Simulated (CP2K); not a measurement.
**C3H6 (propene): levels of theory compared**

Wanted: a comparison of 3 runs (PDG, PM3, IPEA1-xTB) of C3H6 (propene). 

The results are computed with CP2K 2026.2.

3 further runs of the same task are left out: 2 that didn't finish, 1 set aside as unsound or not needed.

**What is known from experiment.**

These values are infrared band positions of propene formed by reaction, either in the gas phase or isolated in solid argon.

In the gas phase, propene produced from 2-propanol over heated alumina absorbs at 3092, 1652 and 920 cm⁻¹, alongside acetone [3]. The first two fit the antisymmetric =CH₂ stretch and the C=C stretch, and are the clearest to compare. The 920 cm⁻¹ band is less selective, because the =CH₂ wag and a skeletal mode with C–C stretching character lie close together there.

In argon at 4 K, propene from the pyrolysis of 2-cyclopentenone shows bands at 998 and 1044 cm⁻¹, identified by their match with literature spectra [2]. They probably correspond to the vinyl C–H out-of-plane bend and a methyl rock.

A band at 1027 cm⁻¹, seen in argon at 3.5 K after 254 nm irradiation, was assigned to a CC wagging mode of propene [1]. This is unusual, since the vinyl wagging modes normally lie near 990 and 910 cm⁻¹, and the assignment is doubtful as a benchmark.

Harmonic calculations should lie above the observed fundamentals through anharmonicity, by roughly 4–5% for the C–H stretch and 2% for the C=C stretch.

Sources

[1] "The enol of isobutyric acid" (2024, doi:10.1039/d4cc01140f)
[2] "Thermal Decomposition of 2-Cyclopentenone" (2024, doi:10.1021/acs.jpca.4c05532)
[3] "Na-Influenced Bulk and Surface Properties of the So-Called Iota(ι)-Alumina: Spectroscopy and Microscopy Studies" (2021, doi:10.3389/fchem.2021.633877)

This is context; the session makes no direct comparison.

### Step 1. The molecule

C3H6: 9 atoms, total charge 0, spin state singlet. As SMILES, `C=CC`. Geometry: relaxed at PBE0-D4/def2-TZVP.

Bond lengths: C1–C2 1.325 Å, C2–C3 1.490 Å, C1–H4 1.086 Å, C1–H5 1.084 Å, C2–H6 1.088 Å, C3–H7 1.095 Å, C3–H8 1.095 Å, C3–H9 1.092 Å. Some angles: C1–C2–C3 125.1°, C1–C2–H6 118.7°, C3–C2–H6 116.2°, C2–C1–H4 121.4°, C2–C1–H5 121.6°, C2–C3–H7 111.0°, C2–C3–H8 111.0°, C2–C3–H9 111.5°, H4–C1–H5 117.0°, H7–C3–H8 106.6°.

### Step 2. Energy and gradient at PDG (run 1)

molecule.xyz reads:

```xyz
9

C     -1.129400     0.554100    -0.580200
C      0.157600     0.266300    -0.447400
C      0.744900    -0.543600     0.656400
H     -1.864800     0.202700     0.137400
H     -1.495500     1.149800    -1.408200
H      0.857000     0.641500    -1.192300
H      1.261600    -1.425300     0.264300
H      1.490400     0.033400     1.212800
H     -0.021900    -0.879100     1.357300
```

molecule.inp reads:

```
&GLOBAL
   PROJECT molecule
   RUN_TYPE ENERGY_FORCE
   PRINT_LEVEL MEDIUM
&END GLOBAL
&FORCE_EVAL
   METHOD Quickstep
   &DFT
      CHARGE 0
      MULTIPLICITY 1
      &QS
         METHOD PDG
         EPS_DEFAULT 1.0E-10
         &SE
            &COULOMB
               CUTOFF [angstrom] 50
               RC_RANGE [angstrom] 0
            &END COULOMB
            &EXCHANGE
               CUTOFF [angstrom] 50
               RC_RANGE [angstrom] 0
            &END EXCHANGE
         &END SE
      &END QS
      &POISSON
         PERIODIC NONE
         POISSON_SOLVER ANALYTIC
      &END POISSON
      # SCF settings
      &SCF
         SCF_GUESS ATOMIC
         EPS_SCF 1.0E-06
         MAX_SCF 50
         &OT ON
            MINIMIZER DIIS
            PRECONDITIONER FULL_ALL
         &END OT
         &OUTER_SCF
            EPS_SCF 1.0E-06
            MAX_SCF 8
         &END OUTER_SCF
      &END SCF
      &PRINT
         &MOMENTS
            PERIODIC F
            REFERENCE COM
            MAX_MOMENT 1
         &END MOMENTS
         &MO_CUBES
            NLUMO 1
            NHOMO -1
            WRITE_CUBE F
         &END MO_CUBES
         &HIRSHFELD OFF
         &END HIRSHFELD
      &END PRINT
   &END DFT
   &SUBSYS
      # box in angstrom
      &CELL
         ABC [angstrom] 15.4 14.6 14.8
         PERIODIC NONE
      &END CELL
      &TOPOLOGY
         COORD_FILE_NAME molecule.xyz
         COORD_FILE_FORMAT XYZ
         &CENTER_COORDINATES
         &END CENTER_COORDINATES
      &END TOPOLOGY
   &END SUBSYS
   # extra output
   &PRINT
      &FORCES ON
      &END FORCES
   &END PRINT
&END FORCE_EVAL
```

On the command line:

```
OMP_NUM_THREADS=1 cp2k.psmp -i molecule.inp -o molecule.out
```

The log of the run:

```text
CP2K| version string:                                       CP2K version 2026.2
[...]
 GLOBAL| Method name                                                        CP2K
[...]
 GLOBAL| Run type                                                   ENERGY_FORCE
[...]
                             - Atoms:                                          9
[...]
                             - Spherical basis functions:                     18
[...]
 Number of electrons:                                                         18
[...]
     1 OT DIIS     0.15E+00    0.0     0.52472925       -12.6214471976 -1.26E+01
[...]
     5 OT DIIS     0.15E+00    0.0     0.00000031       -16.7081008317 -7.03E-11
  *** SCF run converged in     5 steps ***
  Core-core repulsion energy [eV]:                            912.84959758340915
  Core Hamiltonian energy [eV]:                              -671.37218594565456
  Two-electron integral energy [eV]:                        -1392.25591376498210
  Electronic energy [eV]:                                   -1367.50014282814573
  Total energy [eV]:                                         -454.65054524473641
  Atomic reference energy [eV]:                               454.79573383944955
  Heat of formation [kcal/mol]:                                 3.34812879830034
[...]
 SE_DIPOLE| Moment [Debye]         -0.31614719       0.14898460      -0.15325561
 SE_DIPOLE| Derivative [a.u.]       0.00000000       0.00000000       0.00000000
 *** WARNING in qs_scf_post_se.F:140 :: Printing of MO cube files not ***
 *** implemented for Semi-Empirical method.                           ***
 ENERGY| Total FORCE_EVAL ( QS ) energy [hartree]            -16.708100831678319
 FORCES| Atomic forces [hartree/bohr]
 FORCES|   Atom     x               y               z               |f|
 FORCES|      1 -2.94465521E-03 -3.92367163E-03  6.75158653E-03   8.34566439E-03
 FORCES|      2  9.92227535E-03 -1.67965683E-03  1.97149037E-04   1.00653695E-02
 FORCES|      3 -7.74535047E-03  5.63805270E-03 -6.72544714E-03   1.17051156E-02
 FORCES|      4 -4.33052554E-03  2.54314079E-03 -2.88552372E-03   5.79199997E-03
 FORCES|      5 -5.00155962E-03  1.15407247E-04  1.03371952E-03   5.10857059E-03
 FORCES|      6  8.62739536E-03  2.62966190E-03 -6.13521635E-03   1.09081599E-02
 FORCES|      7 -1.25759973E-03  2.08432523E-04  3.24781446E-03   3.48902564E-03
 FORCES|      8 -1.74756774E-03 -2.75361289E-03  1.32301718E-03   3.51948169E-03
 FORCES|      9  4.47758759E-03 -2.77775381E-03  3.19290049E-03   6.16111357E-03
 FORCES| Sum    -3.60822483E-16 -3.26128013E-16  3.74700271E-16
 FORCES| Total atomic force                                       6.13964688E-16
[...]
```

It took 0.94 s on 1 thread of Arm Neoverse N1, shared host; peak memory 0.14 GiB.

### Step 3. Energy and forces at PM3 (run 2)

mol.inp reads:

```
&FORCE_EVAL
  METHOD QUICKSTEP
  &DFT
    &QS
      METHOD PM3
      EPS_DEFAULT 1.0E-10
      &SE
        &COULOMB
          CUTOFF [angstrom] 50
          RC_RANGE [angstrom] 0
        &END COULOMB
        &EXCHANGE
          CUTOFF [angstrom] 50
          RC_RANGE [angstrom] 0
        &END EXCHANGE
      &END SE
    &END QS
    # no periodic images
    &POISSON
      PERIODIC NONE
      POISSON_SOLVER ANALYTIC
    &END POISSON
    # SCF settings
    &SCF
      SCF_GUESS ATOMIC
      EPS_SCF 1.0E-06
      MAX_SCF 25
      &OT
        MINIMIZER DIIS
        PRECONDITIONER FULL_ALL
        STEPSIZE 0.3
      &END OT
      &OUTER_SCF
        EPS_SCF 1.0E-06
        MAX_SCF 3
      &END OUTER_SCF
    &END SCF
    &PRINT
      &MOMENTS
        PERIODIC F
        REFERENCE COM
        MAX_MOMENT 1
      &END MOMENTS
      &MO_CUBES
        NLUMO 3
        NHOMO -1
        WRITE_CUBE F
      &END MO_CUBES
      &HIRSHFELD OFF
      &END HIRSHFELD
    &END PRINT
  &END DFT
  # structure
  &SUBSYS
    # vacuum box
    &CELL
      ABC 13.4 12.6 12.8
      PERIODIC NONE
    &END CELL
    &COORD
      UNIT bohr
      C     -2.1342567     1.0470972    -1.0964191
      C      0.2978208     0.5032341    -0.8454635
      C      1.4076570    -1.0272551     1.2404162
      H     -3.5239613     0.3830475     0.2596484
      H     -2.8260854     2.1728071    -2.6611123
      H      1.6194953     1.2122593    -2.2531205
      H      2.3840785    -2.6934266     0.4994546
      H      2.8164478     0.0631169     2.2918598
      H     -0.0413850    -1.6612582     2.5649253
    &END COORD
    &TOPOLOGY
      &CENTER_COORDINATES
      &END CENTER_COORDINATES
    &END TOPOLOGY
  &END SUBSYS
  # extra output
  &PRINT
    &FORCES ON
    &END FORCES
  &END PRINT
&END FORCE_EVAL

&GLOBAL
  PROJECT mol
  RUN_TYPE ENERGY_FORCE
  PRINT_LEVEL MEDIUM
&END GLOBAL
```

On the command line:

```
OMP_NUM_THREADS=1 cp2k.psmp mol.inp > mol.out
```

The log of the run:

```text
CP2K| version string:                                       CP2K version 2026.2
[...]
 GLOBAL| Method name                                                        CP2K
[...]
 GLOBAL| Run type                                                   ENERGY_FORCE
[...]
                             - Atoms:                                          9
[...]
                             - Spherical basis functions:                     18
[...]
 Number of electrons:                                                         18
[...]
     1 OT DIIS     0.30E+00    0.0     0.51302461       -12.4505517390 -1.25E+01
[...]
     7 OT DIIS     0.30E+00    0.0     0.00000045       -16.4498746015 -2.85E-10
  *** SCF run converged in     7 steps ***
  Core-core repulsion energy [eV]:                            913.27172228581048
  Core Hamiltonian energy [eV]:                              -657.10160603679242
  Two-electron integral energy [eV]:                        -1407.58793684420289
  Electronic energy [eV]:                                   -1360.89557445889386
  Total energy [eV]:                                         -447.62385217308332
  Atomic reference energy [eV]:                               447.91728883944955
  Heat of formation [kcal/mol]:                                 6.76681081650504
[...]
 SE_DIPOLE| Moment [Debye]         -0.19221816       0.09202098      -0.09539199
 SE_DIPOLE| Derivative [a.u.]       0.00000000       0.00000000       0.00000000
 *** WARNING in qs_scf_post_se.F:140 :: Printing of MO cube files not ***
 *** implemented for Semi-Empirical method.                           ***
 ENERGY| Total FORCE_EVAL ( QS ) energy [hartree]            -16.449874601488474
 FORCES| Atomic forces [hartree/bohr]
 FORCES|   Atom     x               y               z               |f|
 FORCES|      1  2.60361185E-04 -3.18893985E-03  4.85017564E-03   5.81044999E-03
 FORCES|      2  6.20983779E-03 -3.45038512E-03  3.81409236E-03   8.06315964E-03
 FORCES|      3 -5.25265861E-03  5.99649968E-03 -7.87545231E-03   1.12058547E-02
 FORCES|      4 -2.74384785E-03  1.59607114E-03 -1.81079496E-03   3.65446611E-03
 FORCES|      5 -2.90934929E-03  1.05256801E-04  5.46177595E-04   2.96204360E-03
 FORCES|      6  5.52756173E-03  7.55136471E-04 -2.50799885E-03   6.11671709E-03
 FORCES|      7 -1.38481713E-04 -2.37581518E-03 -1.82935965E-03   3.00170479E-03
 FORCES|      8  6.06976763E-04  2.55166162E-03  1.37520627E-03   2.96151821E-03
 FORCES|      9 -1.56040001E-03 -1.98948557E-03  3.43795391E-03   4.26760215E-03
 FORCES| Sum     2.77555756E-16 -2.01227923E-16  7.21644966E-16
 FORCES| Total atomic force                                       7.98937627E-16
[...]
```

Wall time 0.7 s (1 thread of Arm Neoverse N1, shared host); peak memory 0.14 GiB.

### Step 4. Energy and forces at IPEA1-xTB (run 3)

mol.inp reads:

```
&GLOBAL
   PROJECT mol
   RUN_TYPE ENERGY_FORCE
   PRINT_LEVEL MEDIUM
&END GLOBAL

&FORCE_EVAL
   METHOD QUICKSTEP
   &DFT
      &QS
         METHOD XTB
         EPS_DEFAULT 1.0E-12
         &XTB
            GFN_TYPE TBLITE
            &TBLITE
               METHOD IPEA1
            &END TBLITE
            CHECK_ATOMIC_CHARGES F
         &END XTB
      &END QS
      # cluster boundary conditions
      &POISSON
         PERIODIC NONE
         POISSON_SOLVER ANALYTIC
      &END POISSON
      &SCF
         SCF_GUESS ATOMIC
         EPS_SCF 1.0E-06
         MAX_SCF 150
         ADDED_MOS 2
         LEVEL_SHIFT 0.1
         &DIAGONALIZATION
            ALGORITHM STANDARD
         &END DIAGONALIZATION
         &MIXING
            METHOD DIRECT_P_MIXING
            ALPHA 0.4
         &END MIXING
      &END SCF
      # extra output
      &PRINT
         &MOMENTS
            PERIODIC F
            REFERENCE COM
            MAX_MOMENT 1
         &END MOMENTS
         &MO ON
            ENERGIES T
            OCCUPATION_NUMBERS T
            NDIGITS 6
            &EACH
               QS_SCF 0
            &END EACH
            ADD_LAST NUMERIC
         &END MO
         &HIRSHFELD OFF
         &END HIRSHFELD
      &END PRINT
   &END DFT
   &SUBSYS
      &CELL
         ABC 19.4 18.6 18.8
         PERIODIC NONE
      &END CELL
      &COORD
         C     -1.129400     0.554100    -0.580200
         C      0.157600     0.266300    -0.447400
         C      0.744900    -0.543600     0.656400
         H     -1.864800     0.202700     0.137400
         H     -1.495500     1.149800    -1.408200
         H      0.857000     0.641500    -1.192300
         H      1.261600    -1.425300     0.264300
         H      1.490400     0.033400     1.212800
         H     -0.021900    -0.879100     1.357300
      &END COORD
      &TOPOLOGY
         &CENTER_COORDINATES
         &END CENTER_COORDINATES
      &END TOPOLOGY
   &END SUBSYS
   &PRINT
      &FORCES ON
      &END FORCES
   &END PRINT
&END FORCE_EVAL
```

On the command line:

```
OMP_NUM_THREADS=1 cp2k.psmp -i mol.inp > mol.out 2>&1
```

The log of the run:

```text
CP2K| version string:                                       CP2K version 2026.2
[...]
 GLOBAL| Method name                                                        CP2K
[...]
 GLOBAL| Run type                                                   ENERGY_FORCE
[...]
                             - Atoms:                                          9
[...]
                             - Spherical basis functions:                     27
[...]
 Number of electrons:                                                         18
[...]
  *** SCF run converged in    22 steps ***
[...]
  Fermi energy:                                                -0.25321259437586
[...]
 TB_DIPOLE| Moment [Debye]          0.18791126      -0.07443851       0.06921688
 TB_DIPOLE| Derivative [a.u.]       0.00000000       0.00000000       0.00000000
[...]
 ENERGY| Total FORCE_EVAL ( QS ) energy [hartree]            -10.575056550745728
 FORCES| Atomic forces [hartree/bohr]
 FORCES|   Atom     x               y               z               |f|
 FORCES|      1  3.45737996E-03 -3.21889261E-03  4.12898566E-03   6.27401533E-03
 FORCES|      2 -2.64032720E-03  4.35439953E-03 -6.04957417E-03   7.90755781E-03
 FORCES|      3  2.49067782E-03 -1.72218686E-03  2.15237117E-03   3.71511846E-03
 FORCES|      4 -1.06606405E-03  2.59650817E-03 -3.76207033E-03   4.69377464E-03
 FORCES|      5 -2.33216651E-03 -1.15632266E-03  2.35444921E-03   3.50991649E-03
 FORCES|      6  2.28205309E-03 -1.83120244E-03  2.23755172E-03   3.68343676E-03
 FORCES|      7 -1.02076690E-03 -2.52148823E-04 -1.28898171E-03   1.66343558E-03
 FORCES|      8 -7.89032036E-04  1.43979793E-03 -1.88697310E-04   1.65263314E-03
 FORCES|      9 -3.81754175E-04 -2.09952238E-04  4.15965771E-04   6.02365101E-04
 FORCES| Sum     4.02401636E-16  9.93671291E-17 -5.21501245E-17
 FORCES| Total atomic force                                       4.17756554E-16
[...]
```

Wall time 0.42 s (1 thread of Arm Neoverse N1, shared host); peak memory 0.14 GiB.

### Step 5. All runs side by side

```tsv
run	level	iteration cap	cell	energy (Eh)	dipole moment (D)	heat of formation (kcal/mol)	largest force (eV/Å)	wall time
1	PDG	50	(15.4, 14.6, 14.8)	-16.708101	0.38	3.3	0.602	0.94 s
2	PM3	25	(13.4, 12.6, 12.8)	-16.449875	0.23	6.8	0.576	0.7 s
3	IPEA1-xTB	150	(19.4, 18.6, 18.8)	-10.575057	0.21	–	0.407	0.42 s
```

### Step 6. What came out

| quantity | value |
| --- | --- |
| run 3: total energy | -10.57506 Eh |
| run 3: dipole moment (from atomic charges alone) | 0.21 D |
| run 3: HOMO energy | -11.51 eV |
| run 3: LUMO energy | -5.99 eV |
| run 3: HOMO–LUMO gap | 5.52 eV |
| run 3: largest force on an atom | 0.407 eV/Å |

**Reading.** The dipole moment (its size) runs from 0.21 D (IPEA1-xTB) to 0.38 D (PDG). Some of these are taken from atomic charges alone. Force-field and semi-empirical energies have zeros of their own, so their totals don't compare. All runs together took 2.1 s, the longest 0.94 s.
